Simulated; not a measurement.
## Data sheet: SrTiO3 (DFT)

SrTiO3:
```cif
data_O3SrTi
_chemical_formula_sum 'Sr1 Ti1 O3'
_space_group_name_H-M_alt 'P 1'
_space_group_IT_number 1
_cell_length_a 3.90754
_cell_length_b 3.90754
_cell_length_c 3.90754
_cell_angle_alpha 90.000
_cell_angle_beta 90.000
_cell_angle_gamma 90.000
loop_
_space_group_symop_operation_xyz
  'x, y, z'
loop_
_atom_site_label
_atom_site_type_symbol
_atom_site_fract_x
_atom_site_fract_y
_atom_site_fract_z
_atom_site_occupancy
Sr1 Sr 0.00000 0.00000 0.00000 1
Ti1 Ti 0.50000 0.50000 0.50000 1
O1 O 0.50000 0.00000 0.50000 1
O2 O 0.00000 0.50000 0.50000 1
O3 O 0.50000 0.50000 0.00000 1
```

Space group Pm-3m (No. 221), cubic perovskite; conventional cell a = 3.908 Å, b = 3.908 Å, c = 3.908 Å, α = 90.00°, β = 90.00°, γ = 90.00°.

Method: r²SCAN in a plane-wave PAW code. Structure relaxed to zero pressure with the same functional. Other levels are named where they apply.

**Cell and energy**

Volume per atom: 11.93 Å³
Density: 5.11 g/cm³
Formation energy from the elements (no fitted shifts): -3.42 eV/atom

**Electronic structure**

* **Band gap**: 2.27 eV (indirect)
* **Valence-band maximum**: at R
* **Conduction-band minimum**: at Γ
* **Smallest direct gap on the standard path**: 2.63 eV
* **Electron effective mass, band 1 of 3 at the edge**: 6.7 along [100], 0.91 along [110], 0.71 along [111] (mₑ)
* **Electron effective mass, band 2 of 3 at the edge**: 0.41 along [100], 0.68 along [110], 0.56 along [111] (mₑ)
* **Electron effective mass, band 3 of 3 at the edge**: 0.41 along [100], 0.41 along [110], 0.56 along [111] (mₑ)
* **Electron effective mass with spin–orbit coupling, band 1 of 2 at the edge**: 1.1 along [100], 0.79 along [110], 0.65 along [111] (mₑ)
* **Electron effective mass with spin–orbit coupling, band 2 of 2 at the edge**: 0.41 along [100], 0.49 along [110], 0.56 along [111] (mₑ)
* **HSE06 gap on the r²SCAN cell**: 3.32 eV
* **Gap with spin–orbit coupling**: 2.25 eV

**Mechanics**

Bulk modulus (Birch–Murnaghan fit): 189 GPa
Pressure derivative B′: 4.4
Elastic constants (relaxed ions, GPa): C11 = 352, C12 = 108, C44 = 122
Mechanical stability: stable (all eigenvalues of C positive)
Hill bulk and shear moduli: 189 and 122 GPa
Young's modulus: 302 GPa
Poisson's ratio: 0.23
Debye temperature from the elastic constants: 706 K

**Dielectric response**

Electronic dielectric constant ε∞ (DFPT): 5.64
Born charges (a third of the trace): Sr +2.52, Ti +7.14, O -3.22 e

**Phonons**

* **Highest zone-centre frequency (without LO–TO term)**: 66.3 meV
* **Zone-centre stability**: unstable, softest mode 88i cm⁻¹
* **Dynamical stability on the path**: unstable, down to 93i cm⁻¹

**Charges**

* **Bader charges**: Sr +1.63, Ti +2.34, O -1.32 e

Measured values beside these (the calculation is for a static lattice, so differences also hold thermal and zero-point effects unless the basis says static lattice):

| quantity | measured | r²SCAN | basis and source |
|---|---|---|---|
| gap (eV) | 3.59 | 2.27 (2.25 with spin–orbit coupling); HSE06 3.32 | indirect; static lattice; as given in Anna Miglio, Véronique Brousseau-Couture, Emile Godbout et al., npj Computational Materials (2020), arXiv:2011.12765 |
| a (Å) | 3.890 | 3.908 | 0 K or low temperature; 0 K; cubic phase extrapolated to 0 K; as given in D. I. Bilc, R. Orlando, R. Shaltaf et al., Physical Review B (2008), arXiv:0805.0753 |
| ε∞ | 5.20 | 5.64 | temperature not stated; as given in Aleksandr Pishtshev, Physica B Condensed Matter (2010), arXiv:1006.0353 |
| C11 (GPa) | 318 | 352 | room temperature; 273 K; as given in Carl M Frostenson, Erik Jedvik Granhed, Vivekanand Shukla et al., Electronic Structure (2021), arXiv:2109.07393 |
| C12 (GPa) | 103 | 108 | room temperature; 273 K; as given in Carl M Frostenson, Erik Jedvik Granhed, Vivekanand Shukla et al., Electronic Structure (2021), arXiv:2109.07393 |
| C44 (GPa) | 124 | 122 | room temperature; 273 K; as given in Carl M Frostenson, Erik Jedvik Granhed, Vivekanand Shukla et al., Electronic Structure (2021), arXiv:2109.07393 |

The cell was relaxed with r²SCAN under the symmetry of its start. The run is not spin-polarised. The references are the lowest solids computed at this level, not always the standard phases (solids in place of the gases). Spin–orbit coupling is left out wherever it is not named.

Potentials: the earlier of the program's two PAW sets. The files were generated under PBE; for other functionals the program regenerates the frozen cores, and for LDA and PBEsol the local potential too.
